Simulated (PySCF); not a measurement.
**methyl isopropyl ketone (C₅H₁₀O): NMR shifts at several levels of theory**

How much do the NMR shifts of methyl isopropyl ketone (C₅H₁₀O) (`CC(=O)C(C)C`) depend on the level of theory, and what does each level cost?

The runs use PySCF 2.14.0, with density-fitted response routines of our own; the level of theory stands in each step. All values are computed, except where a source is named. Atoms count from 0, in the outputs and in this text.

**The experiment to reproduce.**

From Pretsch, Buehlmann, Badertscher, Structure Determination of Organic Compounds, 4th ed. (2009), for a solution: 13C shift of C3 against TMS 41.6 ppm; 13C shift of C4, C5 against TMS 18.2 ppm; 1H shift of H9 against TMS 2.58 ppm; 1H shift of H10, H11, H12, H13, H14, H15 against TMS 1.11 ppm.

How close the calculation comes is told below.

### 1 Starting geometry

16 atoms, charge 0, multiplicity 1; geometry from: MMFF94s.

Bonds of the start (Å): C0–C1 1.51, C1–O2 1.23, C1–C3 1.53, C3–C4 1.53, C3–C5 1.52, C0–H6 1.09, C0–H7 1.09, C0–H8 1.09, C3–H9 1.10, C4–H10 1.10, C4–H11 1.10, C4–H12 1.10, C5–H13 1.09, C5–H14 1.09, C5–H15 1.10.

### 2 Optimising the geometry at PBE0-D3(BJ)/def2-SVP

Job settings and geometry (Å):

```
{"job": {"xc": "PBE0", "basis": "def2-SVP", "d3": "d3bj", "grid": 1, "kind": "geom"}, "charge": 0, "multiplicity": 1}
C      2.136629     0.299574    -0.099992
C      0.909919    -0.469462     0.322230
O      0.985546    -1.356509     1.172568
C     -0.411984    -0.069511    -0.326766
C     -1.426193    -1.207820    -0.248861
C     -0.957381     1.189044     0.337464
H      2.232546     0.271682    -1.188246
H      2.066519     1.332647     0.247068
H      3.026623    -0.161754     0.337463
H     -0.214132     0.131605    -1.386442
H     -1.687326    -1.443001     0.788940
H     -2.347696    -0.944238    -0.778414
H     -1.023427    -2.119381    -0.703697
H     -1.910466     1.486719    -0.111982
H     -0.260853     2.026774     0.228586
H     -1.118323     1.033631     1.410081
```

The program printed:

```text
step   0  E = -271.27023980  max force = 0.026229
step   1  E = -271.27204053  max force = 0.007280
step   2  E = -271.27223843  max force = 0.002215
step   3  E = -271.27223482  max force = 0.002855
step   4  E = -271.27228669  max force = 0.000944
step   5  E = -271.27229337  max force = 0.000147
optimisation converged
```

Run time: 62 s. Hardware: 1 thread, shared host.

Along the way:

| step | energy from step 0 (eV) | largest force component (eV/Å) |
| --- | --- | --- |
| 0 | 0.0000 | 1.3487 |
| 1 | -0.0490 | 0.3744 |
| 2 | -0.0544 | 0.1139 |
| 3 | -0.0543 | 0.1468 |
| 4 | -0.0557 | 0.0485 |
| 5 | -0.0559 | 0.0076 |

Distances of close pairs at the start and the end, largest changes first:

```
  bond  before (Å)  after (Å)  change (Å)
 C1–O2       1.231      1.208      -0.023
 C3–H9       1.097      1.106      +0.010
 C0–H7       1.092      1.101      +0.009
 C0–H6       1.093      1.101      +0.009
 C3–C5       1.524      1.532      +0.008
 C3–C4       1.527      1.519      -0.007
C5–H15       1.096      1.102      +0.006
C5–H13       1.095      1.100      +0.005
```

The final coordinates are the input of the step that follows.

```csv
at the end point,value
point group (found at 0.08 Å tolerance),C1
"rotational constants (GHz, main isotopes)","4.727, 3.007, 2.140"
dipole moment (D),2.74
```

### 3 NMR shieldings: KT2/pcSseg-1

Job settings and geometry (Å):

```
{"job": {"kind": "nmr", "xc": "KT2", "basis": "pcSseg-1", "pop": false}, "charge": 0, "multiplicity": 1}
C      2.115432     0.330028    -0.048647
C      0.917667    -0.555776     0.200166
O      1.022912    -1.595741     0.805604
C     -0.426805    -0.082418    -0.344829
C     -1.463426    -1.191420    -0.279022
C     -0.891890     1.173264     0.399734
H      2.242004     0.514578    -1.127052
H      1.981721     1.311920     0.430547
H      3.014270    -0.151740     0.355191
H     -0.255717     0.200421    -1.400559
H     -1.660485    -1.474641     0.765468
H     -2.409887    -0.866506    -0.736646
H     -1.116113    -2.095661    -0.798474
H     -1.863551     1.509786     0.007903
H     -0.186559     2.010940     0.296990
H     -1.019573     0.962970     1.473627
```

With the program's defaults for keys left out, this is: GIAO KT2/pcSseg-1 NMR shielding, non-relativistic, gas phase.

The program printed:

```text
coarse grid: 12720 points
cycle   1  E = -276.0331852644  dE =  4.733e-01  |g| = 9.503e-01  |ddm| = 3.373e+00
cycle   2  E = -275.0576798616  dE =  9.755e-01  |g| = 2.252e+00  |ddm| = 5.119e+00
cycle   3  E = -276.1910192869  dE = -1.133e+00  |g| = 3.819e-01  |ddm| = 4.661e+00
cycle   4  E = -276.2244265324  dE = -3.341e-02  |g| = 1.264e-01  |ddm| = 4.612e-01
cycle   5  E = -276.2280125479  dE = -3.586e-03  |g| = 2.780e-02  |ddm| = 1.168e-01
cycle   6  E = -276.2281832942  dE = -1.707e-04  |g| = 1.065e-02  |ddm| = 3.657e-02
cycle   7  E = -276.2282109887  dE = -2.769e-05  |g| = 1.820e-03  |ddm| = 1.236e-02
cycle   8  E = -276.2282117582  dE = -7.696e-07  |g| = 4.085e-04  |ddm| = 2.571e-03
final grid: 120968 points
cycle   9  E = -276.2679060942  dE = -2.147e-04  |g| = 1.381e-02  |ddm| = 4.860e-02
cycle  10  E = -276.2678428355  dE =  6.326e-05  |g| = 2.057e-02  |ddm| = 3.034e-02
cycle  11  E = -276.2679465943  dE = -1.038e-04  |g| = 6.261e-03  |ddm| = 2.028e-02
cycle  12  E = -276.2679538868  dE = -7.292e-06  |g| = 8.939e-04  |ddm| = 6.754e-03
cycle  13  E = -276.2679540555  dE = -1.687e-07  |g| = 2.772e-04  |ddm| = 1.167e-03
cycle  14  E = -276.2679540738  dE = -1.826e-08  |g| = 5.833e-05  |ddm| = 3.009e-04
cycle  15  E = -276.2679540747  dE = -8.913e-10  |g| = 8.750e-06  |ddm| = 8.202e-05
converged SCF energy = -276.2679540747

GIAO shielding tensors (ppm)
atom      isotropic    diamagn.    paramagn.     s11        s22        s33       span
  0 C      155.802     253.614     -97.812    131.805    146.615    188.986     57.181
  1 C      -16.710     250.670    -267.379    -92.274    -52.043     94.188    186.463
  2 O     -292.809     401.330    -694.138   -832.646   -378.257    332.477   1165.123
  3 C      139.703     253.073    -113.370    121.235    134.345    163.530     42.296
  4 C      164.896     246.903     -82.007    154.182    158.860    181.646     27.464
  5 C      160.487     248.985     -88.498    141.524    156.289    183.648     42.124
  6 H       29.229      30.158      -0.929     25.886     28.836     32.965      7.079
  7 H       28.571      30.703      -2.132     24.436     29.841     31.435      6.999
  8 H       29.509      28.815       0.693     26.367     27.676     34.484      8.116
  9 H       28.915      33.694      -4.779     25.135     28.967     32.642      7.507
 10 H       30.134      30.598      -0.464     27.204     27.886     35.312      8.108
 11 H       30.593      29.590       1.003     26.671     28.783     36.325      9.654
 12 H       30.049      29.985       0.064     26.102     27.416     36.629     10.528
 13 H       29.978      30.197      -0.219     26.087     28.223     35.624      9.537
 14 H       29.752      31.289      -1.537     25.469     28.712     35.076      9.606
 15 H       30.393      31.048      -0.656     27.367     28.402     35.409      8.042
```

It took 36 s on 1 thread, shared host.

The references, computed at this level on geometries of the same kind, shield at (ppm): 1H TMS 31.18, 13C TMS 183.2, 17O H2O 330.7. Their shielding less the atom's gives the shift. The references are single molecules in the gas phase, so shifts against H2O, NH3, PH3, H3PO4 or CFCl3 are not on the usual liquid scales and can be off by tens of ppm. Atoms listed in one row are averaged.

```csv
atoms,environment,σ (ppm),δ (ppm),measured
C1,ketone carbonyl carbon,-16.7,199.9,–
C3,sp3 CH α to a carbonyl,139.7,43.5,41.6
C0,methyl carbon α to a carbonyl,155.8,27.4,–
"C4, C5",methyl carbon,162.7,20.5,18.2
H9,hydrogen on an sp3 CH α to a carbonyl,28.91,2.26,2.58
"H6, H7, H8",hydrogen on a methyl carbon α to a carbonyl,29.10,2.08,–
"H10, H11, H12, H13, H14, H15",hydrogen on a methyl carbon,30.15,1.03,1.11
O2,ketone oxygen,-292.8,623.5,–
```

Sources of the measured values: solution, not stated per compound (mostly CDCl3 or CCl4); Pretsch, Buehlmann, Badertscher, Structure Determination of Organic Compounds, 4th ed. (2009), against TMS.

### 4 NMR shieldings: KT3/pcSseg-1

Settings changed since step 3:

```diff
@@ -1,2 +1,2 @@
-{"job": {"kind": "nmr", "xc": "KT2", "basis": "pcSseg-1", "pop": false}, "charge": 0, "multiplicity": 1}
+{"job": {"kind": "nmr", "xc": "KT3", "basis": "pcSseg-1", "pop": false}, "charge": 0, "multiplicity": 1}
 C      2.115432     0.330028    -0.048647
```

Method: GIAO KT3/pcSseg-1 NMR shielding, non-relativistic, gas phase.

The program printed:

```text
coarse grid: 12720 points
cycle   1  E = -275.7067502229  dE =  4.474e-01  |g| = 9.563e-01  |ddm| = 3.381e+00
cycle   2  E = -274.6845838326  dE =  1.022e+00  |g| = 2.293e+00  |ddm| = 5.161e+00
cycle   3  E = -275.8663465803  dE = -1.182e+00  |g| = 3.914e-01  |ddm| = 4.734e+00
cycle   4  E = -275.9012902893  dE = -3.494e-02  |g| = 1.353e-01  |ddm| = 4.756e-01
cycle   5  E = -275.9053966685  dE = -4.106e-03  |g| = 2.961e-02  |ddm| = 1.270e-01
cycle   6  E = -275.9055920441  dE = -1.954e-04  |g| = 1.144e-02  |ddm| = 3.868e-02
cycle   7  E = -275.9056234068  dE = -3.136e-05  |g| = 2.007e-03  |ddm| = 1.222e-02
cycle   8  E = -275.9056243117  dE = -9.049e-07  |g| = 4.355e-04  |ddm| = 2.603e-03
final grid: 120968 points
cycle   9  E = -275.9388146575  dE = -1.897e-04  |g| = 1.442e-02  |ddm| = 5.143e-02
cycle  10  E = -275.9386071804  dE =  2.075e-04  |g| = 3.553e-02  |ddm| = 4.824e-02
cycle  11  E = -275.9388476223  dE = -2.404e-04  |g| = 4.416e-03  |ddm| = 3.579e-02
cycle  12  E = -275.9388521379  dE = -4.516e-06  |g| = 5.854e-04  |ddm| = 3.924e-03
cycle  13  E = -275.9388522327  dE = -9.477e-08  |g| = 1.266e-04  |ddm| = 1.132e-03
cycle  14  E = -275.9388522364  dE = -3.797e-09  |g| = 4.695e-05  |ddm| = 1.595e-04
cycle  15  E = -275.9388522370  dE = -5.274e-10  |g| = 9.386e-06  |ddm| = 5.639e-05
converged SCF energy = -275.9388522370

GIAO shielding tensors (ppm)
atom      isotropic    diamagn.    paramagn.     s11        s22        s33       span
  0 C      155.219     252.469     -97.250    132.251    146.246    187.160     54.909
  1 C      -15.407     250.709    -266.116    -92.337    -48.985     95.100    187.438
  2 O     -289.136     401.244    -690.380   -826.177   -374.614    333.384   1159.560
  3 C      139.353     252.210    -112.856    121.966    134.560    161.534     39.569
  4 C      163.601     246.169     -82.568    153.249    157.675    179.878     26.629
  5 C      159.563     248.141     -88.578    141.581    155.090    182.018     40.437
  6 H       29.355      30.239      -0.884     26.073     29.001     32.990      6.916
  7 H       28.734      30.764      -2.030     24.679     30.023     31.500      6.821
  8 H       29.676      28.867       0.810     26.608     27.937     34.485      7.877
  9 H       29.056      33.777      -4.721     25.304     29.095     32.771      7.466
 10 H       30.230      30.685      -0.455     27.375     28.032     35.285      7.910
 11 H       30.718      29.678       1.040     26.866     28.960     36.327      9.461
 12 H       30.171      30.113       0.058     26.352     27.622     36.538     10.186
 13 H       30.124      30.280      -0.156     26.301     28.422     35.650      9.350
 14 H       29.887      31.418      -1.531     25.698     28.891     35.072      9.374
 15 H       30.527      31.163      -0.637     27.547     28.575     35.459      7.912
```

Run time: 36 s. Hardware: 1 thread, shared host.

In short: δ C1 197.7, C3 43.0, C0 27.1, C4 20.7, H9 2.26, H6 2.06 ppm (means over like atoms).

### 5 Nuclear shieldings: B97-D/pcSseg-1

Settings changed since step 4:

```diff
@@ -1,2 +1,2 @@
-{"job": {"kind": "nmr", "xc": "KT3", "basis": "pcSseg-1", "pop": false}, "charge": 0, "multiplicity": 1}
+{"job": {"kind": "nmr", "xc": "B97-D", "basis": "pcSseg-1", "pop": false}, "charge": 0, "multiplicity": 1}
 C      2.115432     0.330028    -0.048647
```

Level: GIAO B97-D/pcSseg-1 NMR shielding, non-relativistic, gas phase.

The program printed:

```text
coarse grid: 12720 points
cycle   1  E = -271.3082848601  dE =  4.158e-01  |g| = 9.546e-01  |ddm| = 3.397e+00
cycle   2  E = -270.3487323637  dE =  9.596e-01  |g| = 2.263e+00  |ddm| = 4.571e+00
cycle   3  E = -271.4629855382  dE = -1.114e+00  |g| = 4.013e-01  |ddm| = 4.121e+00
cycle   4  E = -271.4995000805  dE = -3.651e-02  |g| = 1.206e-01  |ddm| = 4.439e-01
cycle   5  E = -271.5027236324  dE = -3.224e-03  |g| = 2.713e-02  |ddm| = 1.096e-01
cycle   6  E = -271.5028805884  dE = -1.570e-04  |g| = 1.086e-02  |ddm| = 3.433e-02
cycle   7  E = -271.5029092997  dE = -2.871e-05  |g| = 1.748e-03  |ddm| = 1.186e-02
cycle   8  E = -271.5029100044  dE = -7.047e-07  |g| = 4.121e-04  |ddm| = 2.412e-03
final grid: 120968 points
cycle   9  E = -271.5535322153  dE = -1.069e-04  |g| = 8.801e-03  |ddm| = 3.712e-02
cycle  10  E = -271.5534847956  dE =  4.742e-05  |g| = 1.683e-02  |ddm| = 1.939e-02
cycle  11  E = -271.5535464277  dE = -6.163e-05  |g| = 5.043e-03  |ddm| = 1.522e-02
cycle  12  E = -271.5535512419  dE = -4.814e-06  |g| = 4.210e-04  |ddm| = 5.061e-03
cycle  13  E = -271.5535512783  dE = -3.647e-08  |g| = 1.789e-04  |ddm| = 5.403e-04
cycle  14  E = -271.5535512858  dE = -7.504e-09  |g| = 3.997e-05  |ddm| = 1.900e-04
cycle  15  E = -271.5535512862  dE = -4.112e-10  |g| = 5.233e-06  |ddm| = 5.142e-05
converged SCF energy = -271.5535512862

GIAO shielding tensors (ppm)
atom      isotropic    diamagn.    paramagn.     s11        s22        s33       span
  0 C      150.759     252.088    -101.329    127.091    141.179    184.009     56.917
  1 C      -27.999     250.497    -278.497   -106.922    -68.177     91.101    198.024
  2 O     -311.797     401.020    -712.817   -882.598   -388.271    335.478   1218.077
  3 C      134.996     251.954    -116.958    116.061    130.222    158.704     42.643
  4 C      159.982     245.738     -85.756    149.733    154.115    176.099     26.366
  5 C      155.893     247.822     -91.929    137.303    151.806    178.572     41.270
  6 H       29.387      30.241      -0.854     26.176     29.105     32.879      6.703
  7 H       28.754      30.782      -2.029     24.794     30.058     31.409      6.615
  8 H       29.689      28.886       0.803     26.614     28.080     34.373      7.759
  9 H       29.121      33.661      -4.540     25.358     29.290     32.715      7.357
 10 H       30.291      30.667      -0.376     27.505     28.122     35.245      7.741
 11 H       30.797      29.675       1.122     26.967     29.114     36.311      9.343
 12 H       30.253      30.072       0.182     26.525     27.724     36.512      9.987
 13 H       30.177      30.278      -0.101     26.406     28.533     35.592      9.185
 14 H       29.938      31.440      -1.502     25.823     28.982     35.009      9.186
 15 H       30.580      31.172      -0.592     27.608     28.683     35.450      7.842
```

Wall time 35 s (1 thread, shared host).

This run: δ C1 207.2, C3 44.2, C0 28.4, C4 21.2, H9 2.29, H6 2.13 ppm (means over like atoms).

[end of part 1 of 2]
